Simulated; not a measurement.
According to DFT-r²SCAN+D4 with PAW potentials, In in the body-centred tetragonal structure (I4/mmm) relaxes to a = 3.387 Å, c = 4.512 Å. In has 12 nearest neighbours from 3.29 Å (cuboctahedral).

Electronic character: metallic (no gap).

Measured, for comparison: V (Å³/atom) 25.70 [static lattice; 0 K; as given in K. Lejaeghere, V. Van Speybroeck, G. Van Oost et al., Critical reviews in solid state and materials sciences (2013), arXiv:1204.2733] against 25.89. The calculation is for a static lattice.

Its axis ratio c/a = 1.33 departs by over 6 % from that of the usual cell of this phase: another minimum, or an error of the functional. The r²SCAN+D4 relaxation kept the symmetry of its start; whether a distortion lowers the energy is not shown. The pairwise dispersion correction was not fitted to metals. Axis ratios of metals converge slowly with the k-mesh, so a and c are less sure than the volume. Scalar-relativistic: spin–orbit coupling is off unless named, which matters more the heavier the elements.

Potentials: the later of the program's two PAW sets.
